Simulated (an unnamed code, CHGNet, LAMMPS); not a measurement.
## How well does each level of theory give the lattice constant a of rutile GeO2?

Reference value: 4.397 Å (measured, temperature not stated, no zero-point or thermal correction; as tabulated in Saito and Ono (2011), arXiv:1008.4998).

```json
[
 {"level (code)": "ionic model lewis1985b (shell model, LAMMPS)", "value (Å)": "4.236"},
 {"level (code)": "CHGNet 0.3.0 (CHGNet)", "value (Å)": "4.485"},
 {"level (code)": "LDA (unnamed code)", "value (Å)": "…"},
 {"level (code)": "PBE (unnamed code)", "value (Å)": "4.487"},
 {"level (code)": "PBE-D4 (unnamed code)", "value (Å)": "4.448"},
 {"level (code)": "r²SCAN+rVV10 (unnamed code)", "value (Å)": "4.398"},
 {"level (code)": "HSE06 (unnamed code)", "value (Å)": "…"}
]
```

**Question.** Complete the blanks.

**Answer.** 
- LDA (unnamed code), value (Å): 4.379
- HSE06 (unnamed code), value (Å): 4.408

Differences against the reference: ionic model lewis1985b -3.66 %, CHGNet 0.3.0 +2.00 %, LDA -0.41 %, PBE +2.05 %, PBE-D4 +1.16 %, r²SCAN+rVV10 +0.02 %, HSE06 +0.25 %.

Leaving aside ionic model lewis1985b, which can be fitted to such values or carry a doubt: The reference's temperature isn't stated, so close values are not ranked against it. Off by more than 1.25 % (a bound picked here): CHGNet 0.3.0 (+2.00 %), PBE (+2.05 %).

The measured value isn't corrected to a static lattice, so vibrations enter the comparison. A static lattice is as a rule a little smaller than the measured one.  Cutoffs and k meshes differ between the levels. The unnamed code's density-functional and Hartree–Fock values are scalar-relativistic unless marked +SOC, with PAW data made under PBE.

Empirical potentials (ionic model lewis1985b) are fitted to chosen data, which need not cover the solid at hand: agreement can be built in, and what lay outside the fit can be far off. Machine-learned potentials (CHGNet 0.3.0) are trained on DFT data, which may include these solids.

Differences are worked out from the printed values.
